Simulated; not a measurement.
**Mg₂H (doublet): the correlation ladder at angle Mg2–Mg1–H3 = 73.0°, cc-pVDZ**

How much of the correlation energy of Mg₂H (doublet) does each wave-function method recover here?

Computed with an electronic-structure code, Gaussian basis. Level: cc-pVDZ, core rule «outside noble gas», up to 10 orbitals frozen.

The runs, in order: UHF; CCSD(T) on ROHF; CCSD(T) on UHF; BCCD(T) on ROHF; CISD as a restricted active space (open shells left free, so some higher excitations enter); CCSDT(Q) on ROHF; CCSDT(Q) on UHF; CASSCF and MRCISD+Q, 3 electrons in 3 orbitals; CASSCF and NEVPT2, 3 electrons in 3 orbitals; Full CI.

22 further runs of the same task are left out: 12 for a known fault of the program, 8 that didn't finish, 2 set aside as unsound or not needed. Runs told in other sessions of the task aren't counted.

**1. The system**

The geometry derives from a PBE0/def2-TZVP stationary point (not a proven minimum). One angle is set to the value named; bond lengths are kept.

3 atoms, charge 0, spin multiplicity 2.

Atoms are counted from 1 here; the program's logs count them from 0.

Bond lengths: Mg1–H3 1.736 Å.

Geometry (Å):

```
atom    x (Å)   y (Å)    z (Å)
 Mg1  -1.2286  0.0000   0.8672
 Mg2   1.2217  0.0000  -0.9460
  H3   0.1668  0.0000   1.8997
```

In the tables R marks a restricted open-shell determinant and U an unrestricted one; 'pair' is the active space of 3 electrons in 3 orbitals; energies count from the table's Hartree-Fock row.

**2. UHF**

in.yaml

```yaml
crystal:
  periodic: [false, false, false]
  atoms:
    - {symbol: Mg, position_ang: [-1.228628, 0.000000, 0.867188]}
    - {symbol: Mg, position_ang: [1.221713, 0.000000, -0.945970]}
    - {symbol: H, position_ang: [0.166750, 0.000000, 1.899713]}
basis:
  gaussian: {orbitals: cc-pVDZ}
magnetization: {spin_polarized: true, initial_magnetization: 1}
hamiltonian: {xc: hf}
output: {orbitals: {seedname: orbitals}}
```

Run with:

```
$ dft run in.yaml --threads 1 --pin off --events-out ev --progress --plain --max-ram 2393MiB
```

Log:

```text
Functional definition: HF
  name "HF"
  cite "Fock, Z. Phys. 61, 126 (1930) doi:10.1007/BF01340294"
  parent pbe
  exchange = exact_x
  correlation = 0
370 factors; integrals over basis functions are off by at most 1.3e-3 eV
mean field evaluation 1: about -10877.0918 eV, gradient 4.7e0 eV
mean field evaluation 2: about -10877.1331 eV, gradient 4.8e0 eV
mean field evaluation 4: about -10877.7099 eV, gradient 7.9e-1 eV
mean field evaluation 8: about -10877.7482 eV, gradient 1.5e-1 eV
mean field evaluation 16: about -10877.7595 eV, gradient 1.3e-1 eV
mean field evaluation 32: about -10877.7518 eV, gradient 1.6e-1 eV
mean field evaluation 64: about -10877.7230 eV, gradient 9.5e-2 eV
mean field evaluation 96: about -10874.5753 eV, gradient 5.3e0 eV
mean field evaluation 128: about -10877.7589 eV, gradient 2.1e-1 eV
mean field evaluation 160: about -10877.7680 eV, gradient 8.1e-3 eV
mean field -10877.76799365 eV, -399.7506005505 hartree, gradient 2.2e-5 eV, S^2 0.902354; 1 other end points of the search recorded, 0 dependent functions left out
reference -10877.76799365 eV, -399.7506005505 hartree; 13, 12 occupied and 28, 29 virtual orbitals, 370 factors
Total energy: -10877.76799365 eV, -399.7506005505 hartree
```

It took 0.63 s on 1 thread of Arm Neoverse V1, shared host.

From the report: ⟨S²⟩ of the determinant 0.902 (pure doublet: 0.75).

**3. CCSD(T) on ROHF**

in.yaml: that of step 2 with these lines changed.

```diff
@@ -8,4 +8,4 @@
   gaussian: {orbitals: cc-pVDZ}
-magnetization: {spin_polarized: true, initial_magnetization: 1}
-hamiltonian: {xc: hf}
-output: {orbitals: {seedname: orbitals}}
+magnetization: {spin_polarized: false, initial_magnetization: 1}
+correlation: {method: ccsd_t, electrons: outside_noble_gas}
+output: {forces: true}
```

The command is unchanged.

Log, shortened:

```text
Functional definition: HF
  name "HF"
  cite "Fock, Z. Phys. 61, 126 (1930) doi:10.1007/BF01340294"
  parent pbe
[...]
370 factors; integrals over basis functions are off by at most 1.3e-3 eV
[...]
mean field -10877.71121487 eV, -399.7485139690 hartree, gradient 2.0e-6 eV, S^2 0.750000; 2 other end points of the search recorded, 0 dependent functions left out
[...]
determinant -10877.71121487 eV, -399.7485139690 hartree, with singles and doubles -10879.74996097 eV, -399.8234365064 hartree
determinant -10875.52213554 eV, -399.6680667874 hartree, with singles and doubles -10877.82807098 eV, -399.7528083519 hartree
determinant -10875.48867689 eV, -399.6668372045 hartree, with singles and doubles -10878.05524674 eV, -399.7611569072 hartree
10 core orbitals not correlated: weight in the atoms' cores, before any rotation towards them, 1.000 or more for the frozen orbitals, at most 0.000 for the correlated occupied ones
reference -10877.71121487 eV, -399.7485139690 hartree; 3, 2 occupied and 28, 29 virtual orbitals, 370 factors
second order -1.44117030 eV of doubles, -0.01053608 eV of singles
cycle   1  -2.03873119 eV  change    1.5e-5 eV  update   1.2e-3
[...]
cycle  12  -2.03902707 eV  change    1.7e-7 eV  update   5.3e-7
perturbative correction -0.04513501 eV, -0.0016586811 hartree
[...]
Total energy: -10879.79537696 eV, -399.8251055129 hartree
Atom 0 at    -1.228628     0.000000     0.867188 Å, force    -0.277118    -0.000000     0.039409 eV/Å
Atom 1 at     1.221713     0.000000    -0.945970 Å, force     0.195844     0.000000    -0.204925 eV/Å
Atom 2 at     0.166750     0.000000     1.899713 Å, force     0.081274    -0.000000     0.165515 eV/Å
Dipole moment:     0.015481     0.000000    -0.151822 e Å
```

It took 1.9 s on 1 thread of Arm Neoverse V1, shared host.

From the report: correlation -2.0842 eV; T1 0.029; largest double amplitude 0.07.

**4. CCSD(T) on UHF**

in.yaml: that of step 3 with these lines changed.

```diff
@@ -8,3 +8,3 @@
   gaussian: {orbitals: cc-pVDZ}
-magnetization: {spin_polarized: false, initial_magnetization: 1}
+magnetization: {spin_polarized: true, initial_magnetization: 1}
 correlation: {method: ccsd_t, electrons: outside_noble_gas}
```

Same command.

Log, shortened:

```text
Functional definition: HF
  name "HF"
  cite "Fock, Z. Phys. 61, 126 (1930) doi:10.1007/BF01340294"
  parent pbe
[...]
370 factors; integrals over basis functions are off by at most 1.3e-3 eV
[...]
mean field -10877.76799365 eV, -399.7506005505 hartree, gradient 1.8e-6 eV, S^2 0.902352; 8 other end points of the search recorded, 0 dependent functions left out
determinant -10877.76799365 eV, -399.7506005505 hartree, with singles and doubles -10879.74965554 eV, -399.8234252821 hartree
determinant -10875.60177149 eV, -399.6709933547 hartree, with singles and doubles -10877.82842777 eV, -399.7528214634 hartree
10 core orbitals not correlated: weight in the atoms' cores, before any rotation towards them, 1.000 or more for the frozen orbitals, at most 0.000 for the correlated occupied ones
reference -10877.76799365 eV, -399.7506005505 hartree; 3, 2 occupied and 28, 29 virtual orbitals, 370 factors
second order -1.31487570 eV of doubles, -0.00000000 eV of singles
cycle   1  -1.98190397 eV  change   -2.4e-4 eV  update   2.5e-3
[...]
cycle  14  -1.98259335 eV  change    1.7e-7 eV  update   2.4e-7
perturbative correction -0.04402955 eV, -0.0016180560 hartree
[...]
Total energy: -10879.79461654 eV, -399.8250775681 hartree
Atom 0 at    -1.228628     0.000000     0.867188 Å, force    -0.278008    -0.000000     0.042492 eV/Å
Atom 1 at     1.221713     0.000000    -0.945970 Å, force     0.198943     0.000000    -0.208336 eV/Å
Atom 2 at     0.166750     0.000000     1.899713 Å, force     0.079065    -0.000000     0.165844 eV/Å
Dipole moment:     0.013494     0.000000    -0.150140 e Å
```

Wall time 2.9 s (1 thread of Arm Neoverse V1, shared host).

From the report: ⟨S²⟩ of the determinant 0.902 (pure doublet: 0.75); correlation -2.0266 eV; T1 0.073; largest double amplitude 0.09.

**5. BCCD(T) on ROHF**

in.yaml: that of step 4 with these lines changed.

```diff
@@ -8,4 +8,3 @@
   gaussian: {orbitals: cc-pVDZ}
-magnetization: {spin_polarized: true, initial_magnetization: 1}
-correlation: {method: ccsd_t, electrons: outside_noble_gas}
-output: {forces: true}
+magnetization: {spin_polarized: false, initial_magnetization: 1}
+correlation: {method: bccd_t, electrons: outside_noble_gas}
```

Same command.

Log, shortened:

```text
Functional definition: HF
  name "HF"
  cite "Fock, Z. Phys. 61, 126 (1930) doi:10.1007/BF01340294"
  parent pbe
[...]
370 factors; integrals over basis functions are off by at most 1.3e-3 eV
[...]
mean field -10877.71121487 eV, -399.7485139690 hartree, gradient 2.0e-6 eV, S^2 0.750000; 2 other end points of the search recorded, 0 dependent functions left out
[...]
determinant -10877.71121487 eV, -399.7485139690 hartree, with singles and doubles -10879.74996097 eV, -399.8234365064 hartree
determinant -10875.52213554 eV, -399.6680667874 hartree, with singles and doubles -10877.82807098 eV, -399.7528083519 hartree
determinant -10875.48867689 eV, -399.6668372045 hartree, with singles and doubles -10878.05524674 eV, -399.7611569072 hartree
10 core orbitals not correlated: weight in the atoms' cores, before any rotation towards them, 1.000 or more for the frozen orbitals, at most 0.000 for the correlated occupied ones
reference -10877.71121487 eV, -399.7485139690 hartree; 3, 2 occupied and 28, 29 virtual orbitals, 370 factors
second order -1.44117030 eV of doubles, -0.01053608 eV of singles
cycle   1  -2.04062102 eV  change   -1.9e-3 eV  update   5.0e-3
[...]
cycle  11  -2.03850882 eV  change   -1.1e-6 eV  update   5.1e-6
perturbative correction -0.04643657 eV, -0.0017065125 hartree
Total energy: -10879.79616026 eV, -399.8251342988 hartree
```

It took 1.3 s on 1 thread of Arm Neoverse V1, shared host.

From the report: correlation -2.0849 eV; largest double amplitude 0.07.

**6. CISD as a restricted active space (open shells left free, so some higher excitations enter)**

in.yaml: that of step 5 with these lines changed.

```diff
@@ -9,2 +9,2 @@
 magnetization: {spin_polarized: false, initial_magnetization: 1}
-correlation: {method: bccd_t, electrons: outside_noble_gas}
+correlation: {active_space: {ras: {orbitals: [2, 1, 28], electrons: 5, max_holes: 2, max_particles: 2}, fixed_orbitals: true}}
```

Launched as before.

Log:

```text
Functional definition: HF
  name "HF"
  cite "Fock, Z. Phys. 61, 126 (1930) doi:10.1007/BF01340294"
  parent pbe
  exchange = exact_x
  correlation = 0
370 factors; integrals over basis functions are off by at most 1.3e-3 eV
mean field evaluation 1: about -10877.1033 eV, gradient 5.1e0 eV
mean field evaluation 2: about -10877.1471 eV, gradient 5.2e0 eV
mean field evaluation 4: about -10877.6927 eV, gradient 7.1e-1 eV
mean field evaluation 8: about -10877.7106 eV, gradient 1.7e-1 eV
mean field -10877.71121487 eV, -399.7485139690 hartree, gradient 2.0e-6 eV, S^2 0.750000; 0 other end points of the search recorded, 0 dependent functions left out
reference -10877.71121487 eV, -399.7485139690 hartree; 13, 12 occupied and 28, 29 virtual orbitals, 370 factors
state -10879.66621737 eV, -399.8203589859 hartree
Total energy: -10879.66621737 eV, -399.8203589859 hartree
```

Wall time 0.51 s (1 thread of Arm Neoverse V1, shared host).

From the report: 4,981 determinants.

**7. CCSDT(Q) on ROHF**

in.yaml: that of step 6 with these lines changed.

```diff
@@ -9,2 +9,2 @@
 magnetization: {spin_polarized: false, initial_magnetization: 1}
-correlation: {active_space: {ras: {orbitals: [2, 1, 28], electrons: 5, max_holes: 2, max_particles: 2}, fixed_orbitals: true}}
+correlation: {method: ccsdt_q, electrons: outside_noble_gas}
```

Launched as before.

Log, shortened:

```text
Functional definition: HF
  name "HF"
  cite "Fock, Z. Phys. 61, 126 (1930) doi:10.1007/BF01340294"
  parent pbe
[...]
749 factors; integrals over basis functions are off by at most 2.1e-7 eV
[...]
mean field -10877.71125860 eV, -399.7485155761 hartree, gradient 2.0e-6 eV, S^2 0.750000; 2 other end points of the search recorded, 0 dependent functions left out
[...]
determinant -10877.71125860 eV, -399.7485155761 hartree, with singles and doubles -10879.75001131 eV, -399.8234383562 hartree
determinant -10875.52218915 eV, -399.6680687574 hartree, with singles and doubles -10877.82875447 eV, -399.7528334696 hartree
determinant -10875.48872051 eV, -399.6668388076 hartree, with singles and doubles -10878.05533887 eV, -399.7611602929 hartree
10 core orbitals not correlated: weight in the atoms' cores, before any rotation towards them, 1.000 or more for the frozen orbitals, at most 0.000 for the correlated occupied ones
reference -10877.71125860 eV, -399.7485155761 hartree; 3, 2 occupied and 28, 29 virtual orbitals, 749 factors
second order -1.44120709 eV of doubles, -0.01053612 eV of singles
cycle   1  -1.81942494 eV  change   -3.7e-1 eV  update   7.8e-2
[...]
cycle  21  -2.10398101 eV  change   -6.4e-8 eV  update   2.4e-7
perturbative correction -0.00162120 eV, -0.0000595779 hartree
Total energy: -10879.81686081 eV, -399.8258950299 hartree
```

It took 5.5 s on 1 thread of Arm Neoverse V1, shared host.

From the report: correlation -2.1056 eV; T1 0.031; largest double amplitude 0.08.

(Part 1 of 2 ends here.)
